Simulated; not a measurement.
# Al2H (quartet): PBE, BLYP, r2SCAN, B97M-V, PBE0, B3LYP over vertical spin and charge gaps, def2-QZVPP

How well do these functionals follow the top wave-function level for Al2H (quartet) over vertical spin and charge gaps?

Method: def2-QZVPP, all electrons in the functionals; program: unnamed code, Gaussian basis.

The runs, in order: PBE, BLYP, r2SCAN, B97M-V, PBE0, B3LYP, at charge 0, quartet; charge 0, doublet; charge 0, sextet; charge 1, triplet; charge 1, quintet.

### 1 The geometry

The geometry is a PBE0/def2-TZVP stationary point (not a proven minimum).

3 atoms, charge 0, spin multiplicity 4.

Atoms are counted from 1 here; the program's logs count them from 0.

Bond lengths: Al1–Al2 2.360 Å, Al1–H3 1.583 Å. Angles: Al2–Al1–H3 180.0°.

Geometry (Å):

```xyz
3
Al2H
Al    0.0000    0.0000    0.2591
Al    0.0000    0.0000   -2.1014
H     0.0000    0.0000    1.8423
```

No dispersion term is added; B97M-V holds VV10 nonlocal correlation. B3LYP takes the VWN-RPA correlation.

The geometry shown and the zero of energy belong to the point charge 0, quartet. The yardstick, UCCSD(T), and other wave-function levels (R restricted, U unrestricted, valence and pair active spaces) come from earlier runs.

### 2 PBE, charge 0, quartet

Input file in.yaml:

```yaml
crystal:
  periodic: [false, false, false]
  atoms:
    - {symbol: Al, position_ang: [0.000000, 0.000000, 0.259056]}
    - {symbol: Al, position_ang: [0.000000, 0.000000, -2.101360]}
    - {symbol: H, position_ang: [0.000000, 0.000000, 1.842303]}
basis:
  gaussian: {orbitals: "def2-QZVPP.json"}
magnetization: {spin_polarized: true, initial_magnetization: 3}
hamiltonian: {xc: {name: PBE}}
output: {orbitals: {seedname: orbitals}}
```

The run is started by

```sh
$ dft run in.yaml --threads 1 --pin off --events-out ev --progress --plain --max-ram 2393MiB
```

The program printed, cut to the lines that bear on the results:

```text
Functional definition: PBE
  name "PBE"
  cite "Perdew, Burke & Ernzerhof, Phys. Rev. Lett. 77, 3865 (1996) doi:10.1103/PhysRevLett.77.3865"
  parent pbe
[...]
758 factors; their error is unknown
[...]
mean field -13200.48526462 eV, -485.1088858647 hartree, gradient 3.1e-5 eV, S^2 3.752678; 0 other end points of the search recorded, 0 dependent functions left out
reference -13200.48531470 eV, -485.1088877048 hartree; 15, 12 occupied and 155, 158 virtual orbitals, 758 factors
Total energy: -13200.48531470 eV, -485.1088877048 hartree
```

It took 4 s on 1 thread of Arm Neoverse V1, shared host.

From the report: ⟨S²⟩ of the determinant 3.753 (pure quartet: 3.75).

### 3 PBE, charge 0, doublet

Changes to in.yaml since step 2:

```diff
@@ -8,3 +8,3 @@
   gaussian: {orbitals: "def2-QZVPP.json"}
-magnetization: {spin_polarized: true, initial_magnetization: 3}
+magnetization: {spin_polarized: true, initial_magnetization: 1}
 hamiltonian: {xc: {name: PBE}}
```

Same command.

The program printed, cut to the lines that bear on the results:

```text
Functional definition: PBE
  name "PBE"
  cite "Perdew, Burke & Ernzerhof, Phys. Rev. Lett. 77, 3865 (1996) doi:10.1103/PhysRevLett.77.3865"
  parent pbe
[...]
758 factors; their error is unknown
[...]
mean field -13200.63209321 eV, -485.1142817157 hartree, gradient 1.0e-5 eV, S^2 1.137796; 15 other end points of the search recorded, 0 dependent functions left out
reference -13200.63213902 eV, -485.1142833990 hartree; 14, 13 occupied and 156, 157 virtual orbitals, 758 factors
Total energy: -13200.63213902 eV, -485.1142833990 hartree
```

Run time: 30 s. Hardware: 1 thread of Arm Neoverse V1, shared host; peak memory 0.35 GiB.

From the report: ⟨S²⟩ of the determinant 1.138 (pure doublet: 0.75).

From charge 0, quartet: -14.2 kJ/mol.

### 4 PBE, charge 0, sextet

Changes to in.yaml since step 3:

```diff
@@ -8,3 +8,3 @@
   gaussian: {orbitals: "def2-QZVPP.json"}
-magnetization: {spin_polarized: true, initial_magnetization: 1}
+magnetization: {spin_polarized: true, initial_magnetization: 5}
 hamiltonian: {xc: {name: PBE}}
```

Same command.

The program printed, cut to the lines that bear on the results:

```text
Functional definition: PBE
  name "PBE"
  cite "Perdew, Burke & Ernzerhof, Phys. Rev. Lett. 77, 3865 (1996) doi:10.1103/PhysRevLett.77.3865"
  parent pbe
[...]
758 factors; their error is unknown
[...]
mean field -13194.86756597 eV, -484.9024392471 hartree, gradient 1.8e-5 eV, S^2 8.751267; 8 other end points of the search recorded, 0 dependent functions left out
reference -13194.86761469 eV, -484.9024410375 hartree; 16, 11 occupied and 154, 159 virtual orbitals, 758 factors
Total energy: -13194.86761469 eV, -484.9024410375 hartree
```

It took 23 s on 1 thread of Arm Neoverse V1, shared host; peak memory 0.34 GiB.

From the report: ⟨S²⟩ of the determinant 8.751 (pure sextet: 8.75).

From charge 0, quartet: +542.0 kJ/mol.

### 5 PBE, charge 1, triplet

Changes to in.yaml since step 4:

```diff
@@ -8,3 +8,4 @@
   gaussian: {orbitals: "def2-QZVPP.json"}
-magnetization: {spin_polarized: true, initial_magnetization: 5}
+total_charge: 1
+magnetization: {spin_polarized: true, initial_magnetization: 2}
 hamiltonian: {xc: {name: PBE}}
```

Launched as before.

The program printed, cut to the lines that bear on the results:

```text
Functional definition: PBE
  name "PBE"
  cite "Perdew, Burke & Ernzerhof, Phys. Rev. Lett. 77, 3865 (1996) doi:10.1103/PhysRevLett.77.3865"
  parent pbe
[...]
758 factors; their error is unknown
[...]
mean field -13193.47888929 eV, -484.8514063202 hartree, gradient 1.1e-5 eV, S^2 2.004142; 4 other end points of the search recorded, 0 dependent functions left out
reference -13193.47894074 eV, -484.8514082110 hartree; 14, 12 occupied and 156, 158 virtual orbitals, 758 factors
Total energy: -13193.47894074 eV, -484.8514082110 hartree
```

Run time: 12 s. Hardware: 1 thread of Arm Neoverse V1, shared host; peak memory 0.3 GiB.

From the report: ⟨S²⟩ of the determinant 2.004 (pure triplet: 2.00).

From charge 0, quartet: +676.0 kJ/mol.

### 6 PBE, charge 1, quintet

Changes to in.yaml since step 5:

```diff
@@ -9,3 +9,3 @@
 total_charge: 1
-magnetization: {spin_polarized: true, initial_magnetization: 2}
+magnetization: {spin_polarized: true, initial_magnetization: 4}
 hamiltonian: {xc: {name: PBE}}
```

The command is unchanged.

The program printed, cut to the lines that bear on the results:

```text
Functional definition: PBE
  name "PBE"
  cite "Perdew, Burke & Ernzerhof, Phys. Rev. Lett. 77, 3865 (1996) doi:10.1103/PhysRevLett.77.3865"
  parent pbe
[...]
758 factors; their error is unknown
[...]
mean field -13189.86896954 eV, -484.7187442164 hartree, gradient 4.0e-5 eV, S^2 6.002587; 0 other end points of the search recorded, 0 dependent functions left out
reference -13189.86902428 eV, -484.7187462279 hartree; 15, 11 occupied and 155, 159 virtual orbitals, 758 factors
Total energy: -13189.86902428 eV, -484.7187462279 hartree
```

Wall time 4.1 s (1 thread of Arm Neoverse V1, shared host).

From the report: ⟨S²⟩ of the determinant 6.003 (pure quintet: 6.00).

From charge 0, quartet: +1024.3 kJ/mol.

### 7 BLYP, charge 0, quartet

Changes to in.yaml since step 6:

```diff
@@ -8,5 +8,3 @@
   gaussian: {orbitals: "def2-QZVPP.json"}
-total_charge: 1
-magnetization: {spin_polarized: true, initial_magnetization: 4}
-hamiltonian: {xc: {name: PBE}}
-output: {orbitals: {seedname: orbitals}}
+magnetization: {spin_polarized: true, initial_magnetization: 3}
+hamiltonian: {xc: {name: BLYP}}
```

Same command.

The program printed, cut to the lines that bear on the results:

```text
Functional definition: BLYP
  name "BLYP"
  cite "Becke, Phys. Rev. A 38, 3098 (1988) doi:10.1103/PhysRevA.38.3098"
  cite "Lee, Yang & Parr, Phys. Rev. B 37, 785 (1988) doi:10.1103/PhysRevB.37.785"
[...]
758 factors; their error is unknown
[...]
mean field -13207.96439178 eV, -485.3837387181 hartree, gradient 3.6e-5 eV, S^2 3.751620; 0 other end points of the search recorded, 0 dependent functions left out
reference -13207.96467165 eV, -485.3837490031 hartree; 15, 12 occupied and 155, 158 virtual orbitals, 758 factors
Total energy: -13207.96467165 eV, -485.3837490031 hartree
```

Wall time 4.8 s (1 thread of Arm Neoverse V1, shared host).

From the report: ⟨S²⟩ of the determinant 3.752 (pure quartet: 3.75).

### 8 BLYP, charge 0, doublet

Changes to in.yaml since step 7:

```diff
@@ -8,3 +8,3 @@
   gaussian: {orbitals: "def2-QZVPP.json"}
-magnetization: {spin_polarized: true, initial_magnetization: 3}
+magnetization: {spin_polarized: true, initial_magnetization: 1}
 hamiltonian: {xc: {name: BLYP}}
```

The command is unchanged.

The program printed, cut to the lines that bear on the results:

```text
Functional definition: BLYP
  name "BLYP"
  cite "Becke, Phys. Rev. A 38, 3098 (1988) doi:10.1103/PhysRevA.38.3098"
  cite "Lee, Yang & Parr, Phys. Rev. B 37, 785 (1988) doi:10.1103/PhysRevB.37.785"
[...]
758 factors; their error is unknown
[...]
mean field -13208.36069355 eV, -485.3983025394 hartree, gradient 9.0e-6 eV, S^2 0.879403; 16 other end points of the search recorded, 0 dependent functions left out
reference -13208.36097708 eV, -485.3983129591 hartree; 14, 13 occupied and 156, 157 virtual orbitals, 758 factors
Total energy: -13208.36097708 eV, -485.3983129591 hartree
```

Wall time 43 s (1 thread of Arm Neoverse V1, shared host); peak memory 0.37 GiB.

From the report: ⟨S²⟩ of the determinant 0.879 (pure doublet: 0.75).

From charge 0, quartet: -38.2 kJ/mol.

### 9 BLYP, charge 0, sextet

Changes to in.yaml since step 8:

```diff
@@ -8,3 +8,3 @@
   gaussian: {orbitals: "def2-QZVPP.json"}
-magnetization: {spin_polarized: true, initial_magnetization: 1}
+magnetization: {spin_polarized: true, initial_magnetization: 5}
 hamiltonian: {xc: {name: BLYP}}
```

The command is unchanged.

The program printed, cut to the lines that bear on the results:

```text
Functional definition: BLYP
  name "BLYP"
  cite "Becke, Phys. Rev. A 38, 3098 (1988) doi:10.1103/PhysRevA.38.3098"
  cite "Lee, Yang & Parr, Phys. Rev. B 37, 785 (1988) doi:10.1103/PhysRevB.37.785"
[...]
758 factors; their error is unknown
[...]
mean field -13202.05674959 eV, -485.1666368721 hartree, gradient 1.9e-5 eV, S^2 8.751969; 9 other end points of the search recorded, 0 dependent functions left out
reference -13202.05702319 eV, -485.1666469267 hartree; 16, 11 occupied and 154, 159 virtual orbitals, 758 factors
Total energy: -13202.05702319 eV, -485.1666469267 hartree
```

It took 37 s on 1 thread of Arm Neoverse V1, shared host; peak memory 0.38 GiB.

From the report: ⟨S²⟩ of the determinant 8.752 (pure sextet: 8.75).

From charge 0, quartet: +570.0 kJ/mol.

### 10 BLYP, charge 1, triplet

Changes to in.yaml since step 9:

```diff
@@ -8,3 +8,4 @@
   gaussian: {orbitals: "def2-QZVPP.json"}
-magnetization: {spin_polarized: true, initial_magnetization: 5}
+total_charge: 1
+magnetization: {spin_polarized: true, initial_magnetization: 2}
 hamiltonian: {xc: {name: BLYP}}
```

Same command.

The program printed, cut to the lines that bear on the results:

```text
Functional definition: BLYP
  name "BLYP"
  cite "Becke, Phys. Rev. A 38, 3098 (1988) doi:10.1103/PhysRevA.38.3098"
  cite "Lee, Yang & Parr, Phys. Rev. B 37, 785 (1988) doi:10.1103/PhysRevB.37.785"
[...]
758 factors; their error is unknown
[...]
mean field -13201.28898675 eV, -485.1384221080 hartree, gradient 1.4e-5 eV, S^2 2.003483; 4 other end points of the search recorded, 0 dependent functions left out
reference -13201.28928721 eV, -485.1384331496 hartree; 14, 12 occupied and 156, 158 virtual orbitals, 758 factors
Total energy: -13201.28928721 eV, -485.1384331496 hartree
```

Wall time 13 s (1 thread of Arm Neoverse V1, shared host); peak memory 0.3 GiB.

From the report: ⟨S²⟩ of the determinant 2.003 (pure triplet: 2.00).

From charge 0, quartet: +644.1 kJ/mol.

### 11 BLYP, charge 1, quintet

Changes to in.yaml since step 10:

```diff
@@ -9,3 +9,3 @@
 total_charge: 1
-magnetization: {spin_polarized: true, initial_magnetization: 2}
+magnetization: {spin_polarized: true, initial_magnetization: 4}
 hamiltonian: {xc: {name: BLYP}}
```

Same command.

The program printed, cut to the lines that bear on the results:

```text
Functional definition: BLYP
  name "BLYP"
  cite "Becke, Phys. Rev. A 38, 3098 (1988) doi:10.1103/PhysRevA.38.3098"
  cite "Lee, Yang & Parr, Phys. Rev. B 37, 785 (1988) doi:10.1103/PhysRevB.37.785"
[...]
758 factors; their error is unknown
[...]
mean field -13197.36422124 eV, -484.9941896357 hartree, gradient 1.3e-5 eV, S^2 6.003399; 1 other end points of the search recorded, 0 dependent functions left out
reference -13197.36452262 eV, -484.9942007113 hartree; 15, 11 occupied and 155, 159 virtual orbitals, 758 factors
Total energy: -13197.36452262 eV, -484.9942007113 hartree
```

Run time: 7 s. Hardware: 1 thread of Arm Neoverse V1, shared host.

From the report: ⟨S²⟩ of the determinant 6.003 (pure quintet: 6.00).

From charge 0, quartet: +1022.8 kJ/mol.

### 12 r2SCAN, charge 0, quartet

Changes to in.yaml since step 11:

```diff
@@ -8,4 +8,3 @@
   gaussian: {orbitals: "def2-QZVPP.json"}
-total_charge: 1
-magnetization: {spin_polarized: true, initial_magnetization: 4}
-hamiltonian: {xc: {name: BLYP}}
+magnetization: {spin_polarized: true, initial_magnetization: 3}
+hamiltonian: {xc: {name: r2SCAN}}
```

Launched as before.

The program printed, cut to the lines that bear on the results:

```text
Functional definition: r2SCAN
  name "r2SCAN"
  cite "Furness, Kaplan, Ning, Perdew & Sun, J. Phys. Chem. Lett. 11, 8208 (2020) doi:10.1021/acs.jpclett.0c02405"
  cite "Furness, Kaplan, Ning, Perdew & Sun, J. Phys. Chem. Lett. 11, 9248 (2020) doi:10.1021/acs.jpclett.0c03077"
  parent r2scan
[...]
758 factors; their error is unknown
[...]
mean field -13206.40591113 eV, -485.3264656107 hartree, gradient 8.5e-5 eV, S^2 3.757859; 0 other end points of the search recorded, 0 dependent functions left out
reference -13206.40593790 eV, -485.3264665944 hartree; 15, 12 occupied and 155, 158 virtual orbitals, 758 factors
Total energy: -13206.40593790 eV, -485.3264665944 hartree
```

Run time: 9.5 s. Hardware: 1 thread of Arm Neoverse V1, shared host.

From the report: ⟨S²⟩ of the determinant 3.758 (pure quartet: 3.75).

### 13 r2SCAN, charge 0, doublet

Changes to in.yaml since step 12:

```diff
@@ -8,3 +8,3 @@
   gaussian: {orbitals: "def2-QZVPP.json"}
-magnetization: {spin_polarized: true, initial_magnetization: 3}
+magnetization: {spin_polarized: true, initial_magnetization: 1}
 hamiltonian: {xc: {name: r2SCAN}}
```

The command is unchanged.

The program printed, cut to the lines that bear on the results:

```text
Functional definition: r2SCAN
  name "r2SCAN"
  cite "Furness, Kaplan, Ning, Perdew & Sun, J. Phys. Chem. Lett. 11, 8208 (2020) doi:10.1021/acs.jpclett.0c02405"
  cite "Furness, Kaplan, Ning, Perdew & Sun, J. Phys. Chem. Lett. 11, 9248 (2020) doi:10.1021/acs.jpclett.0c03077"
  parent r2scan
[...]
758 factors; their error is unknown
[...]
mean field -13206.45930391 eV, -485.3284277592 hartree, gradient 1.8e-5 eV, S^2 1.431358; 17 other end points of the search recorded, 0 dependent functions left out
reference -13206.45933029 eV, -485.3284287285 hartree; 14, 13 occupied and 156, 157 virtual orbitals, 758 factors
Total energy: -13206.45933029 eV, -485.3284287285 hartree
```

It took 75 s on 1 thread of Arm Neoverse V1, shared host; peak memory 0.4 GiB.

From the report: ⟨S²⟩ of the determinant 1.431 (pure doublet: 0.75). The determinant is far from a pure spin state, so its energy mixes those of several spin states (harmless only where they are near-degenerate, as at dissociation).

From charge 0, quartet: -5.2 kJ/mol.

### 14 r2SCAN, charge 0, sextet

Changes to in.yaml since step 13:

```diff
@@ -8,3 +8,3 @@
   gaussian: {orbitals: "def2-QZVPP.json"}
-magnetization: {spin_polarized: true, initial_magnetization: 1}
+magnetization: {spin_polarized: true, initial_magnetization: 5}
 hamiltonian: {xc: {name: r2SCAN}}
```

Launched as before.

The program printed, cut to the lines that bear on the results:

```text
Functional definition: r2SCAN
  name "r2SCAN"
  cite "Furness, Kaplan, Ning, Perdew & Sun, J. Phys. Chem. Lett. 11, 8208 (2020) doi:10.1021/acs.jpclett.0c02405"
  cite "Furness, Kaplan, Ning, Perdew & Sun, J. Phys. Chem. Lett. 11, 9248 (2020) doi:10.1021/acs.jpclett.0c03077"
  parent r2scan
[...]
758 factors; their error is unknown
[...]
mean field -13200.98787330 eV, -485.1273563928 hartree, gradient 8.7e-6 eV, S^2 8.752439; 8 other end points of the search recorded, 0 dependent functions left out
reference -13200.98789914 eV, -485.1273573425 hartree; 16, 11 occupied and 154, 159 virtual orbitals, 758 factors
Total energy: -13200.98789914 eV, -485.1273573425 hartree
```

Wall time 53 s (1 thread of Arm Neoverse V1, shared host); peak memory 0.38 GiB.

From the report: ⟨S²⟩ of the determinant 8.752 (pure sextet: 8.75).

From charge 0, quartet: +522.8 kJ/mol.

### 15 r2SCAN, charge 1, triplet

Changes to in.yaml since step 14:

```diff
@@ -8,3 +8,4 @@
   gaussian: {orbitals: "def2-QZVPP.json"}
-magnetization: {spin_polarized: true, initial_magnetization: 5}
+total_charge: 1
+magnetization: {spin_polarized: true, initial_magnetization: 2}
 hamiltonian: {xc: {name: r2SCAN}}
```

Same command.

The program printed, cut to the lines that bear on the results:

```text
Functional definition: r2SCAN
  name "r2SCAN"
  cite "Furness, Kaplan, Ning, Perdew & Sun, J. Phys. Chem. Lett. 11, 8208 (2020) doi:10.1021/acs.jpclett.0c02405"
  cite "Furness, Kaplan, Ning, Perdew & Sun, J. Phys. Chem. Lett. 11, 9248 (2020) doi:10.1021/acs.jpclett.0c03077"
  parent r2scan
[...]
758 factors; their error is unknown
[...]
mean field -13199.32276125 eV, -485.0661646535 hartree, gradient 3.1e-5 eV, S^2 2.011098; 1 other end points of the search recorded, 0 dependent functions left out
reference -13199.32278138 eV, -485.0661653935 hartree; 14, 12 occupied and 156, 158 virtual orbitals, 758 factors
Total energy: -13199.32278138 eV, -485.0661653935 hartree
```

It took 14 s on 1 thread of Arm Neoverse V1, shared host; peak memory 0.34 GiB.

From the report: ⟨S²⟩ of the determinant 2.011 (pure triplet: 2.00).

From charge 0, quartet: +683.4 kJ/mol.

### 16 r2SCAN, charge 1, quintet

Changes to in.yaml since step 15:

```diff
@@ -9,3 +9,3 @@
 total_charge: 1
-magnetization: {spin_polarized: true, initial_magnetization: 2}
+magnetization: {spin_polarized: true, initial_magnetization: 4}
 hamiltonian: {xc: {name: r2SCAN}}
```

Same command.

The program printed, cut to the lines that bear on the results:

```text
Functional definition: r2SCAN
  name "r2SCAN"
  cite "Furness, Kaplan, Ning, Perdew & Sun, J. Phys. Chem. Lett. 11, 8208 (2020) doi:10.1021/acs.jpclett.0c02405"
  cite "Furness, Kaplan, Ning, Perdew & Sun, J. Phys. Chem. Lett. 11, 9248 (2020) doi:10.1021/acs.jpclett.0c03077"
  parent r2scan
[...]
758 factors; their error is unknown
[...]
mean field -13195.97815586 eV, -484.9432526725 hartree, gradient 7.4e-5 eV, S^2 6.005891; 0 other end points of the search recorded, 0 dependent functions left out
reference -13195.97817589 eV, -484.9432534089 hartree; 15, 11 occupied and 155, 159 virtual orbitals, 758 factors
Total energy: -13195.97817589 eV, -484.9432534089 hartree
```

Run time: 9.5 s. Hardware: 1 thread of Arm Neoverse V1, shared host.

From the report: ⟨S²⟩ of the determinant 6.006 (pure quintet: 6.00).

From charge 0, quartet: +1006.1 kJ/mol.

### 17 B97M-V, charge 0, quartet

Changes to in.yaml since step 16:

```diff
@@ -8,4 +8,3 @@
   gaussian: {orbitals: "def2-QZVPP.json"}
-total_charge: 1
-magnetization: {spin_polarized: true, initial_magnetization: 4}
-hamiltonian: {xc: {name: r2SCAN}}
+magnetization: {spin_polarized: true, initial_magnetization: 3}
+hamiltonian: {xc: {name: B97M-V}}
```

Same command.

The program printed, cut to the lines that bear on the results:

```text
Functional definition: B97M-V
  name "B97M-V"
  cite "Mardirossian & Head-Gordon, J. Chem. Phys. 142, 074111 (2015) doi:10.1063/1.4907719"
  cite "Becke, J. Chem. Phys. 107, 8554 (1997) doi:10.1063/1.475007"
  cite "Vydrov & Van Voorhis, J. Chem. Phys. 133, 244103 (2010) doi:10.1063/1.3521275"
  # Of w^i u^j: cxij and so on, Table III.
[...]
  gx(w, u) = cx00 + cx01*u + cx02*u^2 + (cx10 + cx11*u)*w
[...]
  gos(w, u) = cos00 + cos01*u + cos03*u^3 + cos10*w + cos32*w^3*u^2
[...]
      + integral(e_c_pw_mod_opposite_spin*gos(b97_w_opposite, b97_u_opposite)) + vv10(b, c)
758 factors; their error is unknown
[...]
mean field -13204.65779481 eV, -485.2622235208 hartree, gradient 5.8e-5 eV, S^2 3.753992; 0 other end points of the search recorded, 0 dependent functions left out
reference -13204.65786480 eV, -485.2622260929 hartree; 15, 12 occupied and 155, 158 virtual orbitals, 758 factors
Total energy: -13204.65786480 eV, -485.2622260929 hartree
```

It took 13 s on 1 thread of Arm Neoverse V1, shared host; peak memory 0.29 GiB.

From the report: ⟨S²⟩ of the determinant 3.754 (pure quartet: 3.75).

### 18 B97M-V, charge 0, doublet

Changes to in.yaml since step 17:

```diff
@@ -8,3 +8,3 @@
   gaussian: {orbitals: "def2-QZVPP.json"}
-magnetization: {spin_polarized: true, initial_magnetization: 3}
+magnetization: {spin_polarized: true, initial_magnetization: 1}
 hamiltonian: {xc: {name: B97M-V}}
```

The command is unchanged.

The program printed, cut to the lines that bear on the results:

```text
Functional definition: B97M-V
  name "B97M-V"
  cite "Mardirossian & Head-Gordon, J. Chem. Phys. 142, 074111 (2015) doi:10.1063/1.4907719"
  cite "Becke, J. Chem. Phys. 107, 8554 (1997) doi:10.1063/1.475007"
  cite "Vydrov & Van Voorhis, J. Chem. Phys. 133, 244103 (2010) doi:10.1063/1.3521275"
  # Of w^i u^j: cxij and so on, Table III.
[...]
  gx(w, u) = cx00 + cx01*u + cx02*u^2 + (cx10 + cx11*u)*w
[...]
  gos(w, u) = cos00 + cos01*u + cos03*u^3 + cos10*w + cos32*w^3*u^2
[...]
      + integral(e_c_pw_mod_opposite_spin*gos(b97_w_opposite, b97_u_opposite)) + vv10(b, c)
758 factors; their error is unknown
[...]
mean field -13204.82044200 eV, -485.2682006947 hartree, gradient 2.0e-5 eV, S^2 0.934034; 15 other end points of the search recorded, 0 dependent functions left out
reference -13204.82050833 eV, -485.2682031324 hartree; 14, 13 occupied and 156, 157 virtual orbitals, 758 factors
Total energy: -13204.82050833 eV, -485.2682031324 hartree
```

Run time: 1.9 min. Hardware: 1 thread of Arm Neoverse V1, shared host; peak memory 0.51 GiB.

From the report: ⟨S²⟩ of the determinant 0.934 (pure doublet: 0.75).

From charge 0, quartet: -15.7 kJ/mol.

(Continued in part 2 of 2.)
